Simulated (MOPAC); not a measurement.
MOPAC input (PM6):

```
PM6 FORCE THERMO(298,298) PRECISE LET GEO-OK AUX(PRECISION=9) THREADS=1
C4H6

C    -0.00022934 1    0.00111092 1    2.03690651 1
C    -0.00005939 1    0.00031986 1    0.60359556 1
C     0.00006241 1   -0.00032816 1   -0.60359317 1
C     0.00022354 1   -0.00109497 1   -2.03690614 1
H    -0.00904861 1    1.02821485 1    2.44070816 1
H    -0.88519463 1   -0.51974523 1    2.44145185 1
H     0.89346757 1   -0.50453250 1    2.44164019 1
H    -0.00852341 1    1.02558958 1   -2.44182405 1
H     0.89398855 1   -0.50716590 1   -2.44090005 1
H    -0.88467986 1   -0.52238725 1   -2.44108567 1
```

The molecule is 2-butyne with eclipsed methyl groups (D3h). Its lowest mode, the nearly free methyl torsion, comes out imaginary (27i cm⁻¹), so the structure is formally a saddle point, although the log prints "SYSTEM IS A GROUND STATE"; the rigid motions show residuals of the same size (up to 28i cm⁻¹). Despite the log's footnote, the thermochemistry counts this mode as a real 27 cm⁻¹ vibration, so the vibrational partition function and entropy are unreliable.

Output (shortened):

```
 *******************************************************************************
 **                                                                           **
 **                              MOPAC v23.2.5                                **
 **                                                                           **
 *******************************************************************************
 ** MOPAC's Digital Object Identifier: https://doi.org/10.5281/zenodo.6511958 **
 **                                                                           **
 ** Please cite the open-source release paper for use of this MOPAC version:  **
 ** J. E. Moussa and J. J. P. Stewart (2026)                                  **
 ** MOPAC: An open-source semiempirical molecular orbital program             **
 ** J. Open Source Softw., 11(119), 8025, https://doi.org/10.21105/joss.08025 **
 *******************************************************************************

                              PM6 CALCULATION RESULTS

 *******************************************************************************
 *  PM6        - The PM6 Hamiltonian to be used
 *  GEO-OK     - OVERRIDE INTERATOMIC DISTANCE AND OTHER SAFETY CHECKS
 *  LET        - OVERRIDE SOME SAFETY CHECKS
 *  PRECISE    - TIGHTER CRITERIA TO BE USED
 *  FORCE      - FORCE CALCULATION SPECIFIED
 *  AUX        - OUTPUT AUXILIARY INFORMATION
 *  THERMO     - THERMODYNAMIC QUANTITIES TO BE CALCULATED
 *******************************************************************************
PM6 FORCE THERMO(298,298) PRECISE LET GEO-OK AUX(PRECISION=9) THREADS=1
 C4H6

   ATOM   CHEMICAL          X               Y               Z
  NUMBER   SYMBOL      (ANGSTROMS)     (ANGSTROMS)     (ANGSTROMS)

     1       C         -0.00022934  *   0.00111092  *   2.03690651  *
     2       C         -0.00005939  *   0.00031986  *   0.60359556  *
     3       C          0.00006241  *  -0.00032816  *  -0.60359317  *
     4       C          0.00022354  *  -0.00109497  *  -2.03690614  *
     5       H         -0.00904861  *   1.02821485  *   2.44070816  *
     6       H         -0.88519463  *  -0.51974523  *   2.44145185  *
     7       H          0.89346757  *  -0.50453250  *   2.44164019  *
     8       H         -0.00852341  *   1.02558958  *  -2.44182405  *
     9       H          0.89398855  *  -0.50716590  *  -2.44090005  *
    10       H         -0.88467986  *  -0.52238725  *  -2.44108567  *

          CARTESIAN COORDINATES

    NO.       ATOM           X           Y           Z

     1         C         -0.0002      0.0011      2.0369
     2         C         -0.0001      0.0003      0.6036
     3         C          0.0001     -0.0003     -0.6036
     4         C          0.0002     -0.0011     -2.0369
     5         H         -0.0090      1.0282      2.4407
     6         H         -0.8852     -0.5197      2.4415
     7         H          0.8935     -0.5045      2.4416
     8         H         -0.0085      1.0256     -2.4418
     9         H          0.8940     -0.5072     -2.4409
    10         H         -0.8847     -0.5224     -2.4411

 General Reference for PM6:
 "Optimization of Parameters for Semiempirical Methods V: Modification of NDDO Approximations
 and Application to 70 Elements", J. J. P. Stewart, J. Mol. Mod., 13, 1173-1213 (2007)
 URL: https://link.springer.com/article/10.1007/s00894-007-0233-4
[...]

 VIBRATION         18    3A1'         ATOM PAIR      ENERGY CONTRIBUTION    RADIAL
 FREQUENCY          2536.64         C  2 -- C  3         +59.4% ( 96.9%)    100.0%
 TRANSITION DIPOLE   0.0000         C  3 -- C  4         +18.7% ( 54.3%)    100.0%
 TRAVEL (Ang.)       0.0703         C  1 -- C  2         +18.7% ( 54.3%)    100.0%
 REDUCED MASS        5.3833         C  4 -- H  8          +0.5% (  9.2%)     62.1%
 EFFECTIVE MASS     11.7077
 FORCE CONSTANT     20.4088

 VIBRATION         20    4E"          ATOM PAIR      ENERGY CONTRIBUTION    RADIAL
 FREQUENCY          2684.03         C  1 -- H  6         +32.7% ( 58.8%)     99.6%
 TRANSITION DIPOLE   0.0000         C  4 -- H 10         +32.7% ( 58.8%)     99.6%
 TRAVEL (Ang.)       0.3176         C  1 -- H  7          +9.0% ( 30.9%)     87.3%
 REDUCED MASS        0.2491         C  4 -- H  9          +9.0% ( 30.9%)     87.3%
 EFFECTIVE MASS      1.4379
 FORCE CONSTANT      1.0571

 VIBRATION         22    4E'          ATOM PAIR      ENERGY CONTRIBUTION    RADIAL
 FREQUENCY          2684.51         C  4 -- H 10         +32.7% ( 58.8%)     99.6%
 TRANSITION DIPOLE   0.9869         C  1 -- H  6         +32.7% ( 58.8%)     99.6%
 TRAVEL (Ang.)       0.3175         C  4 -- H  9          +9.0% ( 30.9%)     87.3%
 REDUCED MASS        0.2491         C  1 -- H  7          +9.0% ( 30.9%)     87.3%
 EFFECTIVE MASS      1.4415
 FORCE CONSTANT      1.0578

 VIBRATION         23    3A2"         ATOM PAIR      ENERGY CONTRIBUTION    RADIAL
 FREQUENCY          2775.68         C  4 -- H 10         +16.6% ( 39.3%)     95.3%
 TRANSITION DIPOLE   0.8214         C  1 -- H  6         +16.6% ( 39.3%)     95.3%
 TRAVEL (Ang.)       0.3858         C  4 -- H  8         +16.6% ( 39.3%)     95.3%
 REDUCED MASS        0.1632         C  4 -- H  9         +16.6% ( 39.3%)     95.3%
 EFFECTIVE MASS      1.1401         C  1 -- H  5         +16.6% ( 39.3%)     95.3%
 FORCE CONSTANT      0.7410         C  1 -- H  7         +16.6% ( 39.3%)     95.3%

 VIBRATION         24    4A1'         ATOM PAIR      ENERGY CONTRIBUTION    RADIAL
 FREQUENCY          2786.04         C  1 -- H  7         +15.9% ( 38.5%)     95.9%
 TRANSITION DIPOLE   0.0000         C  4 -- H 10         +15.9% ( 38.5%)     95.9%
 TRAVEL (Ang.)       0.3889         C  1 -- H  5         +15.9% ( 38.5%)     95.9%
 REDUCED MASS        0.1600         C  4 -- H  8         +15.9% ( 38.5%)     95.9%
 EFFECTIVE MASS      1.4342         C  1 -- H  6         +15.9% ( 38.5%)     95.9%
 FORCE CONSTANT      0.7318         C  4 -- H  9         +15.9% ( 38.5%)     95.9%

      SYMMETRY NUMBER FOR POINT-GROUP D3h =  6

          SYSTEM IS A GROUND STATE

 C4H6

          MOLECULE IS NOT LINEAR

          THERE ARE 24 GENUINE VIBRATIONS IN THIS SYSTEM
          THIS THERMODYNAMICS CALCULATION IS LIMITED TO
          MOLECULES WHICH HAVE NO INTERNAL ROTATIONS

                    CALCULATED THERMODYNAMIC PROPERTIES
                                          *
   TEMP. (K)   PARTITION FUNCTION   H.O.F.    ENTHALPY  HEAT CAPACITY ENTROPY
                                   KCAL/MOL   CAL/MOLE    CAL/K/MOL  CAL/K/MOL

 298.00  VIB.     0.2684D+02                  1775.7240    11.6448    12.4963
         ROT.     0.4744D+04                   888.2803     2.9808    19.8017
         INT.     0.1273D+06                  2664.0043    14.6256    32.2980
         TRA.     0.3846D+27                  1480.4672     4.9680    37.8841
         TOT.                       35.133    4144.4715    19.5936    70.1821

   *: NOTE: HEATS OF FORMATION ARE RELATIVE TO THE
            ELEMENTS IN THEIR STANDARD STATE AT 298K
              (=  Standard Enthalpy of Formation).

            Hvib:  Zero-point energy is not included.
                   frequencies of less than zero cm-1 are not included.
            Hrot = (3/2)RT
            Htra = (3/2)RT + pV = (5/2)RT

            Heat capacity is Cp, not Cv

          For more information, see: HTTP://OpenMOPAC.net/Manual/thermochemistry.html

           FORCE CONSTANT IN CARTESIAN COORDINATES (Millidynes/A)

    ATOM   CHEMICAL       X               Y               Z
   NUMBER   SYMBOL  FORCE CONSTANT  FORCE CONSTANT  FORCE CONSTANT

      1       C        8.803503        5.945801        5.945801
      2       C       26.372386        1.322860        1.322860
      3       C       26.372386        1.322860        1.322860
      4       C        8.803503        5.945801        5.945801
      5       H        1.218054        1.826134        2.251841
      6       H        1.218053        0.829085        3.248892
      7       H        1.217978        3.461783        0.616268
      8       H        1.218002        1.826199        2.251828
      9       H        1.218079        3.461686        0.616265
     10       H        1.218004        0.829117        3.248908

 **********************
 *                    *
 * JOB ENDED NORMALLY *
 *                    *
 **********************

 == MOPAC DONE ==
```
